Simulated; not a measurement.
# Al₂HCl (quintet): one geometry, many settings

What do other methods and options give for Al₂HCl (quintet) at this geometry, and how long do they take?

Method: the settings change from run to run; program: unnamed code, Gaussian basis.

14 further runs of the same task are left out: 3 that didn't finish, 11 set aside as unsound or not needed.

### Step 1. What is computed

The geometry is a PBE0/def2-TZVP stationary point (not a proven minimum) of the parent state, kept for this charge and spin.

4 atoms, charge 0, spin multiplicity 5.

Atoms are counted from 1 here; the program's logs count them from 0.

Bond lengths: Al1–Al2 2.540 Å, Al2–Cl3 2.112 Å, Al2–H4 1.583 Å. Angles: Al1–Al2–Cl3 115.3°, Al1–Al2–H4 123.6°, Cl3–Al2–H4 121.1°.

### Step 2. CCSD on UHF/cc-pVDZ

Input file in.yaml:

```yaml
crystal:
  periodic: [false, false, false]
  atoms:
    - {symbol: Al, position_ang: [0.000000, -0.394814, 2.233308]}
    - {symbol: Al, position_ang: [0.000000, 0.833312, 0.009660]}
    - {symbol: Cl, position_ang: [0.000000, -0.402256, -1.703598]}
    - {symbol: H, position_ang: [0.000000, 2.410685, -0.120119]}
basis:
  gaussian: {orbitals: cc-pVDZ}
magnetization: {spin_polarized: true, initial_magnetization: 4}
correlation: {method: ccsd, electrons: outside_noble_gas}
scf: {lower_state_search: full}
```

Command:

```console
> dft run in.yaml --threads 1 --pin off --events-out ev --progress --plain --max-ram 2393MiB
```

The log of the run, shortened:

```text
Functional definition: HF
  name "HF"
  cite "Fock, Z. Phys. 61, 126 (1930) doi:10.1007/BF01340294"
  parent pbe
[...]
600 factors; integrals over basis functions are off by at most 8.8e-4 eV
[...]
mean field -25683.22298230 eV, -943.8410358855 hartree, gradient 2.3e-6 eV, S^2 6.004648; 9 other end points of the search recorded, 0 dependent functions left out
determinant -25683.22298230 eV, -943.8410358855 hartree, with singles and doubles -25689.48910984 eV, -944.0713118257 hartree
determinant -25680.76531084 eV, -943.7507181253 hartree, with singles and doubles -25687.13852485 eV, -943.9849294205 hartree
determinant -25680.38222453 eV, -943.7366399632 hartree, with singles and doubles -25687.03695149 eV, -943.9811966684 hartree
determinant -25679.76301008 eV, -943.7138842519 hartree, with singles and doubles -25686.39394018 eV, -943.9575664384 hartree
15 core orbitals not correlated: weight in the atoms' cores, before any rotation towards them, 1.000 or more for the frozen orbitals, at most 0.000 for the correlated occupied ones
reference -25683.22298230 eV, -943.8410358855 hartree; 9, 5 occupied and 35, 39 virtual orbitals, 600 factors
second order -5.44746209 eV of doubles, -0.00000000 eV of singles
cycle   1  -6.26696769 eV  change   -8.4e-4 eV  update   2.4e-3
[...]
cycle   9  -6.26926209 eV  change    2.1e-6 eV  update   6.7e-6
Total energy: -25689.49224438 eV, -944.0714270178 hartree
```

Run time: 16 s. Hardware: 1 thread of Arm Neoverse N1, shared host.

From the report: ⟨S²⟩ of the determinant 6.005 (pure quintet: 6.00); correlation -6.2693 eV; T1 0.023; largest double amplitude 0.05.

### Step 3. MP2 on UHF/6-31G

Changes to in.yaml since step 2:

```diff
@@ -8,5 +8,5 @@
 basis:
-  gaussian: {orbitals: cc-pVDZ}
+  gaussian: {orbitals: 6-31G}
 magnetization: {spin_polarized: true, initial_magnetization: 4}
-correlation: {method: ccsd, electrons: outside_noble_gas}
-scf: {lower_state_search: full}
+correlation: {method: mp2, electrons: outside_noble_gas}
+output: {forces: true}
```

Same command.

The log of the run, shortened:

```text
Functional definition: HF
  name "HF"
  cite "Fock, Z. Phys. 61, 126 (1930) doi:10.1007/BF01340294"
  parent pbe
[...]
448 factors; integrals over basis functions are off by at most 1.5e-4 eV
[...]
mean field -25680.08460595 eV, -943.7257026822 hartree, gradient 2.1e-6 eV, S^2 6.005731; 3 other end points of the search recorded, 0 dependent functions left out
15 core orbitals not correlated: weight in the atoms' cores, before any rotation towards them, 1.000 or more for the frozen orbitals, at most 0.000 for the correlated occupied ones
reference -25680.08460595 eV, -943.7257026822 hartree; 9, 5 occupied and 17, 21 virtual orbitals, 448 factors
second order -2.06520464 eV of doubles, -0.00000000 eV of singles
[...]
Total energy: -25682.14981060 eV, -943.8015975531 hartree
Atom 0 at     0.000000    -0.394814     2.233308 Å, force    -0.000000    -0.407628     0.989762 eV/Å
Atom 1 at     0.000000     0.833312     0.009660 Å, force     0.000000     1.085848     0.376066 eV/Å
Atom 2 at     0.000000    -0.402256    -1.703598 Å, force    -0.000000    -0.995959    -1.467734 eV/Å
Atom 3 at     0.000000     2.410685    -0.120119 Å, force     0.000000     0.317739     0.101906 eV/Å
Dipole moment:    -0.000000     0.369154     0.122584 e Å
```

It took 2.2 s on 1 thread of Arm Neoverse N1, shared host.

From the report: ⟨S²⟩ of the determinant 6.006 (pure quintet: 6.00).

### Step 4. BCCD(T) on ROHF/cc-pVDZ

Changes to in.yaml since step 3:

```diff
@@ -8,5 +8,6 @@
 basis:
-  gaussian: {orbitals: 6-31G}
-magnetization: {spin_polarized: true, initial_magnetization: 4}
-correlation: {method: mp2, electrons: outside_noble_gas}
+  gaussian: {orbitals: cc-pVDZ}
+magnetization: {spin_polarized: false, initial_magnetization: 4}
+correlation: {method: bccd_t, electrons: outside_noble_gas}
+scf: {lower_state_search: light}
 output: {forces: true}
```

Same command.

The log of the run, shortened:

```text
Functional definition: HF
  name "HF"
  cite "Fock, Z. Phys. 61, 126 (1930) doi:10.1007/BF01340294"
  parent pbe
[...]
600 factors; integrals over basis functions are off by at most 8.8e-4 eV
[...]
mean field -25683.19935108 eV, -943.8401674545 hartree, gradient 1.8e-6 eV, S^2 6.000000; 2 other end points of the search recorded, 0 dependent functions left out
[...]
determinant -25683.19935108 eV, -943.8401674545 hartree, with singles and doubles -25689.48723419 eV, -944.0712428965 hartree
determinant -25680.15114860 eV, -943.7281480795 hartree, with singles and doubles -25687.02819672 eV, -943.9808749366 hartree
determinant -25679.83476362 eV, -943.7165211457 hartree, with singles and doubles -25687.14937183 eV, -943.9853280397 hartree
15 core orbitals not correlated: weight in the atoms' cores, before any rotation towards them, 1.000 or more for the frozen orbitals, at most 0.000 for the correlated occupied ones
reference -25683.19935108 eV, -943.8401674545 hartree; 9, 5 occupied and 35, 39 virtual orbitals, 600 factors
second order -5.45049265 eV of doubles, -0.01103320 eV of singles
cycle   1  -6.28415242 eV  change    3.7e-3 eV  update   1.0e-2
[...]
cycle  14  -6.28226013 eV  change    8.9e-9 eV  update   7.2e-7
perturbative correction -0.16642072 eV, -0.0061158488 hartree
[...]
Total energy: -25689.64803194 eV, -944.0771521049 hartree
Atom 0 at     0.000000    -0.394814     2.233308 Å, force     0.000000    -0.168077     0.520834 eV/Å
Atom 1 at     0.000000     0.833312     0.009660 Å, force     0.000000     0.239713    -0.231919 eV/Å
Atom 2 at     0.000000    -0.402256    -1.703598 Å, force     0.000000    -0.188624    -0.366027 eV/Å
Atom 3 at     0.000000     2.410685    -0.120119 Å, force    -0.000000     0.116988     0.077111 eV/Å
Dipole moment:    -0.000000     0.180952     0.077670 e Å
```

Wall time 22 s (1 thread of Arm Neoverse N1, shared host); peak memory 0.27 GiB.

From the report: correlation -6.4487 eV; largest double amplitude 0.05.

### Step 5. BCCD(T) on UHF/def2-SVP

Changes to in.yaml since step 4:

```diff
@@ -8,6 +8,5 @@
 basis:
-  gaussian: {orbitals: cc-pVDZ}
-magnetization: {spin_polarized: false, initial_magnetization: 4}
+  gaussian: {orbitals: def2-SVP}
+magnetization: {spin_polarized: true, initial_magnetization: 4}
 correlation: {method: bccd_t, electrons: outside_noble_gas}
-scf: {lower_state_search: light}
 output: {forces: true}
```

Same command.

The log of the run, shortened:

```text
Functional definition: HF
  name "HF"
  cite "Fock, Z. Phys. 61, 126 (1930) doi:10.1007/BF01340294"
  parent pbe
[...]
526 factors; integrals over basis functions are off by at most 1.3e-3 eV
[...]
mean field -25674.79277443 eV, -943.5312314606 hartree, gradient 3.9e-6 eV, S^2 6.004835; 5 other end points of the search recorded, 0 dependent functions left out
determinant -25674.79277443 eV, -943.5312314606 hartree, with singles and doubles -25680.92269445 eV, -943.7565018664 hartree
determinant -25672.25412397 eV, -943.4379377770 hartree, with singles and doubles -25678.52596718 eV, -943.6684237638 hartree
determinant -25671.97585631 eV, -943.4277116291 hartree, with singles and doubles -25678.49322319 eV, -943.6672204444 hartree
determinant -25671.32684574 eV, -943.4038609307 hartree, with singles and doubles -25677.82453476 eV, -943.6426465980 hartree
15 core orbitals not correlated: weight in the atoms' cores, before any rotation towards them, 1.000 or more for the frozen orbitals, at most 0.000 for the correlated occupied ones
reference -25674.79277443 eV, -943.5312314606 hartree; 9, 5 occupied and 35, 39 virtual orbitals, 526 factors
second order -5.33994335 eV of doubles, -0.00000000 eV of singles
cycle   1  -6.12339365 eV  change    6.5e-3 eV  update   9.2e-3
[...]
cycle  13  -6.12177835 eV  change   -2.9e-7 eV  update   1.2e-6
perturbative correction -0.16324164 eV, -0.0059990195 hartree
[...]
Total energy: -25681.07779442 eV, -943.7622016850 hartree
Atom 0 at     0.000000    -0.394814     2.233308 Å, force    -0.000000    -0.057216     0.323216 eV/Å
Atom 1 at     0.000000     0.833312     0.009660 Å, force    -0.000000    -0.071025    -0.524454 eV/Å
Atom 2 at     0.000000    -0.402256    -1.703598 Å, force    -0.000000     0.139424     0.101360 eV/Å
Atom 3 at     0.000000     2.410685    -0.120119 Å, force     0.000000    -0.011184     0.099877 eV/Å
Dipole moment:     0.000000     0.207286    -0.009467 e Å
```

It took 22 s on 1 thread of Arm Neoverse N1, shared host; peak memory 0.25 GiB.

From the report: ⟨S²⟩ of the determinant 6.005 (pure quintet: 6.00); correlation -6.2850 eV; largest double amplitude 0.04.

### Step 6. CCSD(T)/6-31G*

Changes to in.yaml since step 5:

```diff
@@ -8,5 +8,6 @@
 basis:
-  gaussian: {orbitals: def2-SVP}
-magnetization: {spin_polarized: true, initial_magnetization: 4}
-correlation: {method: bccd_t, electrons: outside_noble_gas}
+  gaussian: {orbitals: "6-31G*"}
+magnetization: {spin_polarized: false, initial_magnetization: 4}
+hamiltonian: {xc: {name: PBE0}}
+correlation: {method: ccsd_t, electrons: valence, diis_vectors: 1}
 output: {forces: true}
```

Same command.

The log of the run, shortened:

```text
Functional definition: PBE0
  name "PBE0"
  cite "Adamo & Barone, J. Chem. Phys. 110, 6158 (1999) doi:10.1063/1.478522"
  cite "Perdew, Burke & Ernzerhof, Phys. Rev. Lett. 77, 3865 (1996) doi:10.1103/PhysRevLett.77.3865"
  parent pbe
[...]
526 factors; integrals over basis functions are off by at most 6.7e-4 eV
[...]
mean field -25717.28994485 eV, -945.0929736680 hartree, gradient 6.0e-6 eV, S^2 6.000000; 0 other end points of the search recorded, 0 dependent functions left out
[...]
15 core orbitals not correlated: weight in the atoms' cores, before any rotation towards them, 1.000 or more for the frozen orbitals, at most 0.000 for the correlated occupied ones
reference -25681.09720383 eV, -943.7629149679 hartree; 9, 5 occupied and 35, 39 virtual orbitals, 526 factors
second order -5.46957050 eV of doubles, -0.32070862 eV of singles
cycle   1  -6.08887076 eV  change   -3.0e-1 eV  update   7.8e-2
[...]
cycle  32  -6.31765434 eV  change   -7.5e-7 eV  update   9.4e-7
perturbative correction -0.18935709 eV, -0.0069587448 hartree
[...]
Total energy: -25687.60421527 eV, -944.0020432275 hartree
Atom 0 at     0.000000    -0.394814     2.233308 Å, force     0.000000    -0.075045     0.354257 eV/Å
Atom 1 at     0.000000     0.833312     0.009660 Å, force     0.000000    -0.336230    -0.474172 eV/Å
Atom 2 at     0.000000    -0.402256    -1.703598 Å, force    -0.000000     0.130866     0.064542 eV/Å
Atom 3 at     0.000000     2.410685    -0.120119 Å, force     0.000000     0.280409     0.055373 eV/Å
Dipole moment:    -0.000000     0.263034     0.058821 e Å
```

It took 24 s on 1 thread of Arm Neoverse N1, shared host.

From the report: correlation -6.5070 eV; T1 0.030; largest double amplitude 0.04. The orbitals are Kohn-Sham ones, so correlation energy and T1 don't compare with those on Hartree-Fock orbitals.

### Step 7. CCSDT on ROHF/6-31G

Changes to in.yaml since step 6:

```diff
@@ -8,6 +8,5 @@
 basis:
-  gaussian: {orbitals: "6-31G*"}
+  gaussian: {orbitals: 6-31G}
 magnetization: {spin_polarized: false, initial_magnetization: 4}
-hamiltonian: {xc: {name: PBE0}}
-correlation: {method: ccsd_t, electrons: valence, diis_vectors: 1}
+correlation: {method: ccsdt, electrons: valence}
 output: {forces: true}
```

The command is unchanged.

The log of the run, shortened:

```text
Functional definition: HF
  name "HF"
  cite "Fock, Z. Phys. 61, 126 (1930) doi:10.1007/BF01340294"
  parent pbe
[...]
825 factors; integrals over basis functions are off by at most 1.2e-7 eV
[...]
mean field -25680.06063261 eV, -943.7248216783 hartree, gradient 2.4e-6 eV, S^2 6.000000; 8 other end points of the search recorded, 0 dependent functions left out
[...]
determinant -25680.06063261 eV, -943.7248216783 hartree, with singles and doubles -25682.68333705 eV, -943.8212042887 hartree
determinant -25677.80831387 eV, -943.6420504910 hartree, with singles and doubles -25680.52247300 eV, -943.7417939993 hartree
determinant -25677.69467450 eV, -943.6378743213 hartree, with singles and doubles -25680.46047387 eV, -943.7395155733 hartree
determinant -25676.86724109 eV, -943.6074667042 hartree, with singles and doubles -25679.82612560 eV, -943.7162037044 hartree
[...]
15 core orbitals not correlated: weight in the atoms' cores, before any rotation towards them, 1.000 or more for the frozen orbitals, at most 0.000 for the correlated occupied ones
reference -25680.06063261 eV, -943.7248216783 hartree; 9, 5 occupied and 17, 21 virtual orbitals, 825 factors
second order -2.07067038 eV of doubles, -0.01028542 eV of singles
cycle   1  -2.38616017 eV  change   -3.0e-1 eV  update   8.0e-2
[...]
cycle  23  -2.72561196 eV  change   -5.0e-7 eV  update   1.1e-6
[...]
Total energy: -25682.78624457 eV, -943.8249860702 hartree
Atom 0 at     0.000000    -0.394814     2.233308 Å, force     0.000000    -0.343732     0.873134 eV/Å
Atom 1 at     0.000000     0.833312     0.009660 Å, force    -0.000000     0.789803     0.728797 eV/Å
Atom 2 at     0.000000    -0.402256    -1.703598 Å, force     0.000000    -1.076487    -1.634342 eV/Å
Atom 3 at     0.000000     2.410685    -0.120119 Å, force     0.000000     0.630416     0.032411 eV/Å
Dipole moment:    -0.000000     0.358997     0.098202 e Å
```

Wall time 87 s (1 thread of Arm Neoverse N1, shared host); peak memory 0.54 GiB.

From the report: correlation -2.7256 eV; T1 0.035; largest double amplitude 0.06.

### Step 8. The runs in one table

Where basis and cores are those of an earlier UCCSDT(Q)/cc-pVDZ run (-25689.6946 eV), and the state is the same kind, the miss against it is given.

| level | correlated | functions | energy (eV) | from UCCSDT(Q) (meV) | time |
| --- | --- | --- | --- | --- | --- |
| CCSD on UHF/cc-pVDZ | outside noble gas | 59 | -25689.4922 | 202.4 | 16 s |
| MP2 on UHF/6-31G | outside noble gas | 41 | -25682.1498 |  | 2.2 s |
| BCCD(T) on ROHF/cc-pVDZ | outside noble gas | 59 | -25689.6480 | 46.6 | 22 s |
| BCCD(T) on UHF/def2-SVP | outside noble gas | 59 | -25681.0778 |  | 22 s |
| CCSD(T)/6-31G* (on PBE0 orbitals) | valence | 59 | -25687.6042 |  | 24 s |
| CCSDT on ROHF/6-31G | valence | 41 | -25682.7862 |  | 87 s |

### Step 9. What came out

```
quantity                      value
    runs                          6
quickest    MP2 on UHF/6-31G, 2.2 s
 slowest  CCSDT on ROHF/6-31G, 87 s
```

Total energies in different bases, with other cores or another treatment of relativity can't be set against each other. CCSDT on ROHF/6-31G took 40 times as long as MP2 on UHF/6-31G; the jobs differ in more than the method. Among the correlated runs with a miss given, it spans +47 to +202 meV.
